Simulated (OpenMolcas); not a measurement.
# [NH4]+ (ammonium): levels of theory compared

Wanted: a comparison of 6 runs (HF/STO-3G, PBE/STO-3G, UPBE/STO-3G, r2SCAN/STO-3G, MP2/STO-3G, ACPF/STO-3G) of [NH4]+ (ammonium). 

The results are computed with OpenMolcas 26.06.

**What is known from experiment.**

The rotational data for the gas-phase ion belong to the deuterated isotopologue $\mathrm{NH_3D^+}$, a prolate symmetric top. Its ground-state constant is $B_0 = 131412.1315 \pm 0.013$ MHz ($1\sigma$), from millimetre-wave action spectroscopy of ions in a 4 K trap, fitted together with earlier ro-vibrational data [2]. The $J_K = 1_0$–$0_0$ frequency, equal to $2B_0 - 4D_J$, is $262817 \pm 6$ MHz ($3\sigma$), derived from infrared laser spectra, in a discharge, of the isotopologue's $\nu_4$ band, which is an N–H stretch and not the bend that carries this label in $\mathrm{NH_4^+}$ [1]. Zero-point motion places $B_0$ slightly below the equilibrium constant.

The vibrational values come from infrared spectra of ions in ices. The $\nu_4$ bend lies near 1450 cm$^{-1}$ in unphotolysed HNCO/NH$_3$ ice warmed to 120 K [4], near 1475 cm$^{-1}$ in photolysed H$_2$O/CO$_2$/NH$_3$/O$_2$ ices at 160 K [4], and near 1490 cm$^{-1}$ in ion-irradiated H$_2$O:NH$_3$:CO ice at 13 K [3]. Differences in matrix, counterion and temperature may explain the spread. A broad feature at 3000 cm$^{-1}$ in the HNCO/NH$_3$ ice is assigned to $\nu_1$, following earlier literature, and blends with overtones and combinations [4]. That stretch is infrared-inactive in the free tetrahedral ion, so the feature is a doubtful measure of its frequency.

Sources

[1] "Improved determination of the 1(0)-0(0) rotational frequency of NH3D+ from the high resolution spectrum of the v4 infrared band" (2013, arXiv:1306.3792)
[2] "Laboratory rotational ground state transitions of NH$_3$D$^+$ and CF$^+$" (2016, arXiv:1607.02369)
[3] "Radiolysis of ammonia-containing ices by energetic, heavy and highly charged ions inside dense astrophysical environments" (2009, arXiv:0910.3595)
[4] "Origin of the 6.85 micron band near young stellar objects: The ammonium ion (NH4+) revisited" (2002, arXiv:astro-ph/0212230)

This is context; the session makes no direct comparison.

## 1. The system as given

The species is [NH4]+ (5 atoms), meant as a singlet with charge +1. As SMILES, `[NH4+]`. The N1–H3 distance was set to 1.535 Å, away from the relaxed value. At this shape a bond of the SMILES string is far longer than usual.

Bond lengths: N1–H2 1.024 Å, N1–H4 1.024 Å, N1–H5 1.024 Å. Angles: H2–N1–H4 109.5°, H2–N1–H5 109.5°, H4–N1–H5 109.5°.

## 2. The energy at HF/STO-3G (run 1)

The input, test.input:

```
&GATEWAY
  BasLib=$CurrDir
  Coord
  5
  angstrom
  N        0.486275      -0.108085      -0.117616
  H        0.939595      -0.555955       0.683394
  H       -0.972430       0.216180       0.235210
  H        0.510205      -0.741555      -0.921266
  H        0.981425       0.757035      -0.350196
  Basis=STO-3G
  Group=NoSym

&SEWARD

&SCF
  Charge=1
  Thresholds=1e-10 1e-07 1e-07 1e-05
  PrOrbitals=1 1
```

The basis set STO-3G is read from a file made from the Basis Set Exchange's data (not shown).

Started as:

```
$ export MOLCAS_MEM=1860
$ pymolcas test.input > test.log
```

Output:

```text
--- Start Module: gateway ---
[...]
--- Stop Module: gateway /rc=_RC_ALL_IS_WELL_ ---
--- Start Module: seward ---
[...]
      Basis functions            9
--- Stop Module: seward /rc=_RC_ALL_IS_WELL_ ---
--- Start Module: scf ---
[...]
       Convergence after  12 Iterations
[...]
::    Total SCF energy                                -55.7563501431
[...]
      Total spin, S                                     0.0000000000
[...]
      Total electronic charge=   10.000000
      Total            charge=    1.000000
[...]
      Dipole Moment (debye):
      Origin of the operator (angstrom)=    0.4591   -0.1020   -0.1110
                   X= -1.1948E+00               Y=  2.6554E-01               Z=  2.8897E-01           Total=  1.2576E+00
      Center of Charge (angstrom)
[...]
--- Stop Module: scf /rc=_RC_ALL_IS_WELL_ ---
[...]
```

Wall time 1.4 s (1 thread of Arm Neoverse V2, shared host); peak memory 0.37 GiB.

## 3. The energy at PBE/STO-3G (run 2)

Changes to test.input since step 2:

```diff
@@ -14,2 +14,5 @@
 &SEWARD
+  GridInput
+  Grid=UltraFine
+  End of Grid
 
@@ -17,2 +20,3 @@
   Charge=1
+  KSDFT=PBE
   Thresholds=1e-10 1e-07 1e-07 1e-05
```

The basis set STO-3G is read from a file made from the Basis Set Exchange's data (not shown).

Started as:

```
$ export MOLCAS_MEM=1860
$ pymolcas test.input > test.log
```

Output:

```text
--- Start Module: gateway ---
[...]
--- Stop Module: gateway /rc=_RC_ALL_IS_WELL_ ---
--- Start Module: seward ---
[...]
      Basis functions            9
--- Stop Module: seward /rc=_RC_ALL_IS_WELL_ ---
--- Start Module: scf ---
[...]
       Convergence after  13 Iterations
[...]
::    Total KS-DFT energy                             -56.0444594524
[...]
      Total spin, S                                     0.0000000000
[...]
      Total electronic charge=   10.000000
      Total            charge=    1.000000
[...]
      Dipole Moment (debye):
      Origin of the operator (angstrom)=    0.4591   -0.1020   -0.1110
                   X= -8.3187E-01               Y=  1.8486E-01               Z=  2.0119E-01           Total=  8.7559E-01
      Center of Charge (angstrom)
[...]
--- Stop Module: scf /rc=_RC_ALL_IS_WELL_ ---
[...]
```

It took 3.6 s on 1 thread of Arm Neoverse V2, shared host; peak memory 0.37 GiB.

Runs 3 to 5 aren't shown in full; the table further down has their settings and results.

## 4. The energy at ACPF/STO-3G (run 6)

The input, test.input:

```
* H4N ACPF

&gateway
 baslib = $CurrDir
 coord
 5
 angstrom
 N        0.486275      -0.108085      -0.117616
 H        0.939595      -0.555955       0.683394
 H       -0.972430       0.216180       0.235210
 H        0.510205      -0.741555      -0.921266
 H        0.981425       0.757035      -0.350196
 basis = STO-3G
 group = NoSym

&seward

&scf
 charge = 1
 thresholds = 1e-10 1e-07 1e-07 1e-05
 prorbitals = 1 1

&motra
 frozen = 1

&guga
 electrons = 8
 spin = 1
 inactive = 4
 active = 0
 ciall = 1

&cpf
 acpf
```

The basis set STO-3G is read from a file made from the Basis Set Exchange's data (not shown).

Started as:

```
$ export MOLCAS_MEM=1860
$ pymolcas test.input > test.log
```

Output:

```text
--- Start Module: gateway ---
[...]
--- Stop Module: gateway /rc=_RC_ALL_IS_WELL_ ---
[...]
      Basis functions            9
[...]
       Convergence after  12 Iterations
[...]
::    Total SCF energy                                -55.7563501431
[...]
      Total spin, S                                     0.0000000000
[...]
      *** WARNING: Default frozen orbitals is overwritten by user input.
      *** Default values:   1
[...]
--- Start Module: guga ---
[...]
--- Stop Module: guga /rc=_RC_ALL_IS_WELL_ ---
--- Start Module: cpf ---
[...]
      Active orbitals                            0       0
[...]
      Spin quantum number                      0.0
[...]
     FINAL ACPF ENERGY         -55.86255322
     FINAL CORRELATION ENERGY   -0.10620308  REFERENCE ENERGY     -55.75635014
[...]
      Title:  ACPF natural orbitals
[...]
      Total electronic charge=   10.000000
      Total            charge=    1.000000
[...]
      Dipole Moment (debye):
      Origin of the operator (angstrom)=    0.4591   -0.1020   -0.1110
                   X= -4.7203E-01               Y=  1.0487E-01               Z=  1.1415E-01           Total=  4.9684E-01
      Quadrupole Moment (debye*angstrom):
[...]
--- Stop Module: cpf /rc=_RC_ALL_IS_WELL_ ---
[...]
```

Run time: 1.6 s. Hardware: 1 thread of Arm Neoverse V2, shared host; peak memory 0.36 GiB.

## 5. Overview of the runs

```tsv
run	level	integration grid	scramble	energy (Eh)	HOMO energy (eV)	LUMO energy (eV)	HOMO–LUMO gap (eV)	wall time
1	HF/STO-3G	–	–	-55.756350	-22.47	-2.14	20.33	1.4 s
2	PBE/STO-3G	UltraFine	–	-56.044459	-17.61	-8.56	9.05	3.6 s
3	UPBE/STO-3G	UltraFine	0.25	-56.044459	-17.61	-8.56	9.05	5.1 s
4	r2SCAN/STO-3G	UltraFine	–	-56.085467	-17.94	-8.26	9.68	4.8 s
5	MP2/STO-3G	–	–	-55.834829	-22.47	-2.14	20.33	1.4 s
6	ACPF/STO-3G	–	–	-55.862553	-22.47	-2.14	20.33	1.6 s
```

## 6. What came out

```
                                         quantity         value
                              run 6: total energy  -55.86255 Eh
       run 6: HOMO energy (Hartree–Fock orbitals)     -22.47 eV
       run 6: LUMO energy (Hartree–Fock orbitals)      -2.14 eV
     run 6: HOMO–LUMO gap (Hartree–Fock orbitals)      20.33 eV
run 6: correlation energy (1 core orbital frozen)    -106.2 mEh
```

What this shows: Below the HF energy at the same shape and in the same basis (STO-3G): MP2 -78.5 mEh; ACPF -106.2 mEh. Over runs 1, 2, 3, 4 the HOMO–LUMO gap runs from 9.05 eV (PBE/STO-3G) to 20.33 eV (HF/STO-3G). Exact exchange widens orbital gaps. Totals of different functionals can't be ranked against each other. In runs 1, 2, 3, 4, 5, 6 the basis is minimal, so the values are rough. All runs together took 18 s, the longest 5.1 s.
